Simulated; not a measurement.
# AlBH (quartet): one geometry, many settings at angle Al2–B1–H3 = 122.5°

Aim: run AlBH (quartet) at one geometry under a spread of methods and options, and see what each costs and gives.

Computed with an electronic-structure code, Gaussian basis. Level: the settings change from run to run.

11 further runs of the same task are left out: 1 for a mislabelled method, 6 that didn't finish, 4 set aside as unsound or not needed.

## 1. The system

The geometry derives from a PBE0/def2-TZVP stationary point (not a proven minimum). One angle is set to the value named; bond lengths are kept.

3 atoms, charge 0, spin multiplicity 4.

Atoms are counted from 1 here; the program's logs count them from 0.

Bond lengths: B1–Al2 1.941 Å, B1–H3 1.185 Å. Angles: Al2–B1–H3 122.5°.

As a file:

| atom | x (Å) | y (Å) | z (Å) |
| --- | --- | --- | --- |
| B1 | -0.66396 | 0.00000 | 1.15625 |
| Al2 | 0.26954 | 0.00000 | -0.54530 |
| H3 | -0.09394 | 0.00000 | 2.19526 |

## 2. BCCD/6-31G

The input, in.yaml:

```yaml
crystal:
  periodic: [false, false, false]
  atoms:
    - {symbol: B, position_ang: [-0.663958, 0.000000, 1.156254]}
    - {symbol: Al, position_ang: [0.269545, 0.000000, -0.545297]}
    - {symbol: H, position_ang: [-0.093938, 0.000000, 2.195263]}
basis:
  gaussian: {orbitals: 6-31G}
magnetization: {spin_polarized: false, initial_magnetization: 3}
hamiltonian: {xc: {name: B3LYP}}
correlation: {method: bccd, electrons: all}
```

Command:

```
$ dft run in.yaml --threads 1 --pin off --events-out ev --progress --plain --max-ram 2393MiB
```

The program printed, cut to the lines that bear on the results:

```text
Functional definition: B3LYP
  name "B3LYP"
  cite "Stephens, Devlin, Chabalowski & Frisch, J. Phys. Chem. 98, 11623 (1994) doi:10.1021/j100096a001"
  cite "Becke, Phys. Rev. A 38, 3098 (1988) doi:10.1103/PhysRevA.38.3098"
  cite "Lee, Yang & Parr, Phys. Rev. B 37, 785 (1988) doi:10.1103/PhysRevB.37.785"
  cite "Vosko, Wilk & Nusair, Can. J. Phys. 58, 1200 (1980) doi:10.1139/p80-159"
[...]
296 factors; integrals over basis functions are off by at most 2.5e-4 eV
[...]
mean field -7284.57240839 eV, -267.7030983480 hartree, gradient 6.9e-6 eV, S^2 3.750000; 1 other end points of the search recorded, 0 dependent functions left out
[...]
reference -7265.44179370 eV, -267.0000612253 hartree; 11, 8 occupied and 13, 16 virtual orbitals, 296 factors
second order -2.08712279 eV of doubles, -0.24446915 eV of singles
cycle   1  -2.61070476 eV  change   -2.8e-1 eV  update   5.9e-2
[...]
cycle  11  -2.77192489 eV  change    2.5e-6 eV  update   1.8e-5
Total energy: -7268.21371860 eV, -267.1019275862 hartree
```

It took 1.1 s on 1 thread of Intel Xeon Platinum 8488C, shared host.

From the report: correlation -2.7719 eV; largest double amplitude 0.08.

## 3. MRCISD+Q(3,7)/6-31G

Changes to in.yaml since step 2:

```diff
@@ -9,3 +9,2 @@
 magnetization: {spin_polarized: false, initial_magnetization: 3}
-hamiltonian: {xc: {name: B3LYP}}
-correlation: {method: bccd, electrons: all}
+correlation: {method: fic_mrcisd_q, electrons: outside_noble_gas, active_space: {window: {electrons: 3, orbitals: 7}}}
```

Launched as before.

The program printed, cut to the lines that bear on the results:

```text
Functional definition: HF
  name "HF"
  cite "Fock, Z. Phys. 61, 126 (1930) doi:10.1007/BF01340294"
  parent pbe
[...]
296 factors; integrals over basis functions are off by at most 2.5e-4 eV
[...]
mean field -7265.72603546 eV, -267.0105069171 hartree, gradient 6.4e-6 eV, S^2 3.750000; 4 other end points of the search recorded, 0 dependent functions left out
reference -7265.72603546 eV, -267.0105069171 hartree; 11, 8 occupied and 13, 16 virtual orbitals, 296 factors
state -7266.04765697 eV, -267.0223262897 hartree
contracted CI cycle   1: correlation 0.00000000 eV, 0.0000000000 hartree, residual 8.60e0 eV
contracted CI cycle   2: correlation -1.81959391 eV, -0.0668688429 hartree, residual 2.18e0 eV
contracted CI cycle   3: correlation -1.96333495 eV, -0.0721512287 hartree, residual 7.49e-1 eV
contracted CI cycle   4: correlation -1.98220926 eV, -0.0728448466 hartree, residual 2.64e-1 eV
contracted CI cycle   5: correlation -1.98470896 eV, -0.0729367090 hartree, residual 9.91e-2 eV
contracted CI cycle   6: correlation -1.98507118 eV, -0.0729500205 hartree, residual 3.95e-2 eV
contracted CI cycle   7: correlation -1.98512010 eV, -0.0729518180 hartree, residual 1.55e-2 eV
contracted CI cycle   8: correlation -1.98512765 eV, -0.0729520954 hartree, residual 5.58e-3 eV
contracted CI cycle   9: correlation -1.98512872 eV, -0.0729521348 hartree, residual 2.02e-3 eV
contracted CI cycle  10: correlation -1.98512886 eV, -0.0729521400 hartree, residual 7.58e-4 eV
state -7266.04765697 eV, -267.0223262897 hartree; corrected -7268.18765169 eV, -267.1009696452 hartree
Total energy: -7268.18765169 eV, -267.1009696452 hartree
```

Run time: 1.2 s. Hardware: 1 thread of Intel Xeon Platinum 8488C, shared host.

From the report: 20 determinants; active occupations 0.99, 0.98, 0.97, 0.03, 0.02, 0.01, 0.00.

## 4. CASCI(3,4)/6-31G

Changes to in.yaml since step 3:

```diff
@@ -9,2 +9,3 @@
 magnetization: {spin_polarized: false, initial_magnetization: 3}
-correlation: {method: fic_mrcisd_q, electrons: outside_noble_gas, active_space: {window: {electrons: 3, orbitals: 7}}}
+hamiltonian: {pseudopotentials: {relativity: scalar}}
+correlation: {active_space: {window: {electrons: 3, orbitals: 4}, fixed_orbitals: true}}
```

Same command.

The program printed:

```text
Functional definition: HF
  name "HF"
  cite "Fock, Z. Phys. 61, 126 (1930) doi:10.1007/BF01340294"
  parent pbe
  exchange = exact_x
  correlation = 0
296 factors; integrals over basis functions are off by at most 2.5e-4 eV
mean field evaluation 1: about -7275.7274 eV, gradient 7.5e0 eV
mean field evaluation 2: about -7275.7618 eV, gradient 7.6e0 eV
mean field evaluation 4: about -7276.6002 eV, gradient 1.6e0 eV
mean field evaluation 8: about -7276.6565 eV, gradient 4.8e-1 eV
mean field evaluation 16: about -7276.6912 eV, gradient 3.0e-4 eV
mean field evaluation 32: about -7276.4038 eV, gradient 1.7e0 eV
mean field -7276.69115072 eV, -267.4134674706 hartree, gradient 6.5e-6 eV, S^2 3.750000; 4 other end points of the search recorded, 0 dependent functions left out
reference -7276.69115072 eV, -267.4134674706 hartree; 11, 8 occupied and 13, 16 virtual orbitals, 296 factors
state -7276.69115072 eV, -267.4134674706 hartree
Total energy: -7276.69115072 eV, -267.4134674706 hartree
Relativity: scalar
```

It took 0.18 s on 1 thread of Intel Xeon Platinum 8488C, shared host.

From the report: 3 determinants; active occupations 1.00, 1.00, 1.00, 0.00. With so small a space the active step adds no correlation: the energy is the mean field's.

## 5. HF/def2-SVP

The input, in.yaml:

```yaml
crystal:
  periodic: [false, false, false]
  atoms:
    - {symbol: B, position_ang: [-0.663958, 0.000000, 1.156254]}
    - {symbol: Al, position_ang: [0.269545, 0.000000, -0.545297]}
    - {symbol: H, position_ang: [-0.093938, 0.000000, 2.195263]}
basis:
  gaussian: {orbitals: def2-SVP}
magnetization: {spin_polarized: false, initial_magnetization: 3}
hamiltonian: {xc: hf}
scf: {lower_state_search: off}
output: {forces: true, orbitals: {seedname: orbitals}}
```

Launched as before.

The program printed, cut to the lines that bear on the results:

```text
Functional definition: HF
  name "HF"
  cite "Fock, Z. Phys. 61, 126 (1930) doi:10.1007/BF01340294"
  parent pbe
[...]
355 factors; integrals over basis functions are off by at most 8.8e-4 eV
[...]
mean field -7263.80559280 eV, -266.9399319510 hartree, gradient 1.6e-6 eV, S^2 3.750000; 0 other end points of the search recorded, 0 dependent functions left out
[...]
reference -7263.80559280 eV, -266.9399319510 hartree; 11, 8 occupied and 26, 29 virtual orbitals, 355 factors
Total energy: -7263.80559280 eV, -266.9399319510 hartree
Atom 0 at    -0.663958     0.000000     1.156254 Å, force     0.363609     0.000000     0.383829 eV/Å
Atom 1 at     0.269545     0.000000    -0.545297 Å, force     0.076083    -0.000000    -1.011080 eV/Å
Atom 2 at    -0.093938     0.000000     2.195263 Å, force    -0.439692    -0.000000     0.627250 eV/Å
Dipole moment:     0.347188     0.000000    -0.427592 e Å
Checks for a lower state left out: stability, starts, cluster_reference, orbital_swaps, neighbouring_geometries, increment
```

Wall time 0.18 s (1 thread of Intel Xeon Platinum 8488C, shared host).

## 6. NEVPT2(5,5)/cc-pVDZ

The input, in.yaml:

```yaml
crystal:
  periodic: [false, false, false]
  atoms:
    - {symbol: B, position_ang: [-0.663958, 0.000000, 1.156254]}
    - {symbol: Al, position_ang: [0.269545, 0.000000, -0.545297]}
    - {symbol: H, position_ang: [-0.093938, 0.000000, 2.195263]}
basis:
  gaussian: {orbitals: cc-pVDZ}
magnetization: {spin_polarized: false, initial_magnetization: 3}
hamiltonian: {pseudopotentials: {relativity: scalar}}
correlation: {method: sc_nevpt2, electrons: outside_noble_gas, active_space: {window: {electrons: 5, orbitals: 5}}}
```

The command is unchanged.

The program printed:

```text
Functional definition: HF
  name "HF"
  cite "Fock, Z. Phys. 61, 126 (1930) doi:10.1007/BF01340294"
  parent pbe
  exchange = exact_x
  correlation = 0
359 factors; integrals over basis functions are off by at most 5.5e-4 eV
mean field evaluation 1: about -7276.5117 eV, gradient 8.7e0 eV
mean field evaluation 2: about -7276.5595 eV, gradient 8.7e0 eV
mean field evaluation 4: about -7277.4054 eV, gradient 2.6e0 eV
mean field evaluation 8: about -7277.4913 eV, gradient 4.3e-1 eV
mean field evaluation 16: about -7277.5152 eV, gradient 2.7e-5 eV
mean field evaluation 32: about -7277.2223 eV, gradient 2.0e0 eV
mean field -7277.51518391 eV, -267.4437501318 hartree, gradient 2.2e-6 eV, S^2 3.750000; 4 other end points of the search recorded, 0 dependent functions left out
reference -7277.51518391 eV, -267.4437501318 hartree; 11, 8 occupied and 26, 29 virtual orbitals, 359 factors
state -7277.93076410 eV, -267.4590224222 hartree
state -7277.93076410 eV, -267.4590224222 hartree; corrected -7280.35432860 eV, -267.5480867745 hartree
Total energy: -7280.35432860 eV, -267.5480867745 hartree
Relativity: scalar
```

Run time: 0.6 s. Hardware: 1 thread of Intel Xeon Platinum 8488C, shared host.

From the report: 12 determinants; active occupations 1.95, 1.02, 1.00, 0.98, 0.05.

## 7. CCSD on ROHF/STO-3G

The input, in.yaml:

```yaml
crystal:
  periodic: [false, false, false]
  atoms:
    - {symbol: B, position_ang: [-0.663958, 0.000000, 1.156254]}
    - {symbol: Al, position_ang: [0.269545, 0.000000, -0.545297]}
    - {symbol: H, position_ang: [-0.093938, 0.000000, 2.195263]}
basis:
  gaussian: {orbitals: STO-3G}
magnetization: {spin_polarized: false, initial_magnetization: 3}
correlation: {method: ccsd, electrons: outside_noble_gas}
accuracy: high
```

Same command.

The program printed, cut to the lines that bear on the results:

```text
Functional definition: HF
  name "HF"
  cite "Fock, Z. Phys. 61, 126 (1930) doi:10.1007/BF01340294"
  parent pbe
[...]
244 factors; integrals over basis functions are off by at most 2.3e-8 eV
[...]
mean field -7176.95791189 eV, -263.7483385453 hartree, gradient 3.1e-8 eV, S^2 3.750000; 2 other end points of the search recorded, 0 dependent functions left out
determinant -7176.95791189 eV, -263.7483385453 hartree, with singles and doubles -7178.97011799 eV, -263.8222857554 hartree
determinant -7174.41101897 eV, -263.6547419565 hartree, with singles and doubles -7175.59021574 eV, -263.6980766387 hartree
6 core orbitals not correlated: weight in the atoms' cores, before any rotation towards them, 0.999 or more for the frozen orbitals, at most 0.000 for the correlated occupied ones
reference -7176.95791189 eV, -263.7483385453 hartree; 5, 2 occupied and 4, 7 virtual orbitals, 244 factors
second order -1.19305682 eV of doubles, -0.12666589 eV of singles
cycle   1  -2.01185420 eV  change    3.5e-4 eV  update   1.3e-3
[...]
cycle  21  -2.01192136 eV  change  -8.7e-11 eV  update  3.5e-10
Total energy: -7178.96983325 eV, -263.8222752915 hartree
```

Run time: 0.27 s. Hardware: 1 thread of Intel Xeon Platinum 8488C, shared host.

From the report: correlation -2.0119 eV; T1 0.043; largest double amplitude 0.12.

## 8. BCCD on UHF/6-31G

The input, in.yaml:

```yaml
crystal:
  periodic: [false, false, false]
  atoms:
    - {symbol: B, position_ang: [-0.663958, 0.000000, 1.156254]}
    - {symbol: Al, position_ang: [0.269545, 0.000000, -0.545297]}
    - {symbol: H, position_ang: [-0.093938, 0.000000, 2.195263]}
basis:
  gaussian: {orbitals: 6-31G, point_charges: [{charge: -1.00, position_ang: [3.988, 0.053, 0.061]}]}
magnetization: {spin_polarized: true, initial_magnetization: 3}
correlation: {method: bccd, electrons: outside_noble_gas}
scf: {lower_state_search: off}
```

The command is unchanged.

The program printed, cut to the lines that bear on the results:

```text
Functional definition: HF
  name "HF"
  cite "Fock, Z. Phys. 61, 126 (1930) doi:10.1007/BF01340294"
  parent pbe
[...]
296 factors; integrals over basis functions are off by at most 2.5e-4 eV
[...]
mean field -7266.41998481 eV, -267.0360090854 hartree, gradient 6.5e-6 eV, S^2 3.772425; 0 other end points of the search recorded, 0 dependent functions left out
6 core orbitals not correlated: weight in the atoms' cores, before any rotation towards them, 1.000 or more for the frozen orbitals, at most 0.000 for the correlated occupied ones
reference -7266.41998481 eV, -267.0360090854 hartree; 5, 2 occupied and 13, 16 virtual orbitals, 296 factors
second order -1.61731170 eV of doubles, -0.00000000 eV of singles
cycle   1  -1.97951257 eV  change   -3.6e-1 eV  update   6.7e-2
[...]
cycle  12  -2.19288091 eV  change   -2.6e-6 eV  update   5.8e-6
Total energy: -7268.61286572 eV, -267.1165959724 hartree
Checks for a lower state left out: stability, starts, cluster_reference, orbital_swaps, neighbouring_geometries, increment
```

Wall time 0.21 s (1 thread of Intel Xeon Platinum 8488C, shared host).

From the report: ⟨S²⟩ of the determinant 3.772 (pure quartet: 3.75); correlation -2.1929 eV; largest double amplitude 0.09.

## 9. CCSD/6-31G

The input, in.yaml:

```yaml
crystal:
  periodic: [false, false, false]
  atoms:
    - {symbol: B, position_ang: [-0.663958, 0.000000, 1.156254]}
    - {symbol: Al, position_ang: [0.269545, 0.000000, -0.545297]}
    - {symbol: H, position_ang: [-0.093938, 0.000000, 2.195263]}
basis:
  gaussian: {orbitals: 6-31G}
magnetization: {spin_polarized: false, initial_magnetization: 3}
hamiltonian: {xc: {name: B3LYP}}
correlation: {method: ccsd, electrons: valence}
output: {forces: true}
```

Launched as before.

The program printed, cut to the lines that bear on the results:

```text
Functional definition: B3LYP
  name "B3LYP"
  cite "Stephens, Devlin, Chabalowski & Frisch, J. Phys. Chem. 98, 11623 (1994) doi:10.1021/j100096a001"
  cite "Becke, Phys. Rev. A 38, 3098 (1988) doi:10.1103/PhysRevA.38.3098"
  cite "Lee, Yang & Parr, Phys. Rev. B 37, 785 (1988) doi:10.1103/PhysRevB.37.785"
  cite "Vosko, Wilk & Nusair, Can. J. Phys. 58, 1200 (1980) doi:10.1139/p80-159"
[...]
296 factors; integrals over basis functions are off by at most 2.5e-4 eV
[...]
mean field -7284.57240839 eV, -267.7030983480 hartree, gradient 6.9e-6 eV, S^2 3.750000; 1 other end points of the search recorded, 0 dependent functions left out
[...]
6 core orbitals not correlated: weight in the atoms' cores, before any rotation towards them, 1.000 or more for the frozen orbitals, at most 0.000 for the correlated occupied ones
reference -7265.44179370 eV, -267.0000612253 hartree; 5, 2 occupied and 13, 16 virtual orbitals, 296 factors
second order -1.94913845 eV of doubles, -0.19191539 eV of singles
cycle   1  -2.42541225 eV  change   -2.9e-1 eV  update   5.9e-2
[...]
cycle  14  -2.59305702 eV  change    2.5e-7 eV  update   5.7e-7
[...]
Total energy: -7268.03485072 eV, -267.0953543129 hartree
Atom 0 at    -0.663958     0.000000     1.156254 Å, force     0.079077    -0.000000     0.802635 eV/Å
Atom 1 at     0.269545     0.000000    -0.545297 Å, force     0.351081    -0.000000    -1.614390 eV/Å
Atom 2 at    -0.093938     0.000000     2.195263 Å, force    -0.430157     0.000000     0.811756 eV/Å
Dipole moment:     0.269080     0.000000    -0.283630 e Å
```

Wall time 1.4 s (1 thread of Intel Xeon Platinum 8488C, shared host).

From the report: correlation -2.5931 eV; T1 0.024; largest double amplitude 0.08. The orbitals are Kohn-Sham ones, so correlation energy and T1 don't compare with those on Hartree-Fock orbitals.

## 10. NEVPT2(11,7)/6-31G

The input, in.yaml:

```yaml
crystal:
  periodic: [false, false, false]
  atoms:
    - {symbol: B, position_ang: [-0.663958, 0.000000, 1.156254]}
    - {symbol: Al, position_ang: [0.269545, 0.000000, -0.545297]}
    - {symbol: H, position_ang: [-0.093938, 0.000000, 2.195263]}
basis:
  gaussian: {orbitals: 6-31G, fitting: {mean_field: def2-universal-jkfit}}
magnetization: {spin_polarized: false, initial_magnetization: 3}
correlation: {method: sc_nevpt2, electrons: all, active_space: {window: {electrons: 11, orbitals: 7}, states: [{multiplicity: 4, weights: [1, 1, 1]}]}}
output: {forces: true}
```

Same command.

The program printed, cut to the lines that bear on the results:

```text
Functional definition: HF
  name "HF"
  cite "Fock, Z. Phys. 61, 126 (1930) doi:10.1007/BF01340294"
  parent pbe
[...]
221 factors; integrals over basis functions are off by at most 4.8e-2 eV
[...]
mean field -7265.72580714 eV, -267.0104985265 hartree, gradient 8.8e-7 eV, S^2 3.750000; 4 other end points of the search recorded, 0 dependent functions left out
reference -7265.72580714 eV, -267.0104985265 hartree; 11, 8 occupied and 13, 16 virtual orbitals, 221 factors
state -7265.63777396 eV, -267.0072633667 hartree
state -7260.89876625 eV, -266.8331080457 hartree
state -7260.50931621 eV, -266.8187960206 hartree
state -7265.63777396 eV, -267.0072633667 hartree; corrected -7267.29115630 eV, -267.0680240471 hartree
state -7260.89876625 eV, -266.8331080457 hartree; corrected -7263.01835666 eV, -266.9110015567 hartree
state -7260.50931621 eV, -266.8187960206 hartree; corrected -7262.19975419 eV, -266.8809184705 hartree
WARN: 2 active orbitals are nearly empty or full. The corrections depend on them more than the energy does, and are more stable in an active space without them
[...]
Total energy: -7264.16975572 eV, -266.9533146914 hartree
Atom 0 at    -0.663958     0.000000     1.156254 Å, force    -0.949160    -0.000000     0.409009 eV/Å
Atom 1 at     0.269545     0.000000    -0.545297 Å, force     0.604809     0.000000    -1.205518 eV/Å
Atom 2 at    -0.093938     0.000000     2.195263 Å, force     0.344351    -0.000000     0.796509 eV/Å
Dipole moment:     0.232487     0.000000    -0.110060 e Å
```

It took 0.45 s on 1 thread of Intel Xeon Platinum 8488C, shared host.

From the report: 20 determinants; active occupations (of the averaged states) 2.00, 2.00, 2.00, 1.34, 1.33, 1.33, 1.00. The report marks this result as in doubt.

## 11. The runs in one table

Where basis and cores are those of an earlier FCI/6-31G run (-7268.2093 eV), and the state is the same kind, the miss against it is given. † marks a result that the program doubts.

| level | correlated | functions | energy (eV) | from FCI (meV) | time |
| --- | --- | --- | --- | --- | --- |
| BCCD/6-31G (on B3LYP orbitals) | all | 24 | -7268.2137 |  | 1.1 s |
| MRCISD+Q(3,7)/6-31G | outside noble gas | 24 | -7268.1877 | 21.6 | 1.2 s |
| CASCI(3,4)/6-31G (relativity set) |  | 24 | -7276.6912 |  | 0.18 s |
| HF/def2-SVP |  | 37 | -7263.8056 |  | 0.18 s |
| NEVPT2(5,5)/cc-pVDZ (relativity set) | outside noble gas | 37 | -7280.3543 |  | 0.6 s |
| CCSD on ROHF/STO-3G | outside noble gas | 15 | -7178.9698 |  | 0.27 s |
| BCCD on UHF/6-31G (beside a point charge) | outside noble gas | 24 | -7268.6129 |  | 0.21 s |
| CCSD/6-31G (on B3LYP orbitals) | valence | 24 | -7268.0349 | 174.4 | 1.4 s |
| NEVPT2(11,7)/6-31G (mean of several states) † | all | 24 | -7264.1698 |  | 0.45 s |

## 12. Summary of results

| quantity | value |
| --- | --- |
| runs | 9 |
| quickest | CASCI(3,4)/6-31G (relativity set), 0.18 s |
| slowest | CCSD/6-31G (on B3LYP orbitals), 1.4 s |

In words: Total energies in different bases, with other cores or another treatment of relativity can't be set against each other. CCSD/6-31G (on B3LYP orbitals) took 8 times as long as CASCI(3,4)/6-31G (relativity set); the jobs differ in more than the method. Among the correlated runs with a miss given, it spans +22 to +174 meV. Cores frozen from Kohn-Sham orbitals shift the total energy.
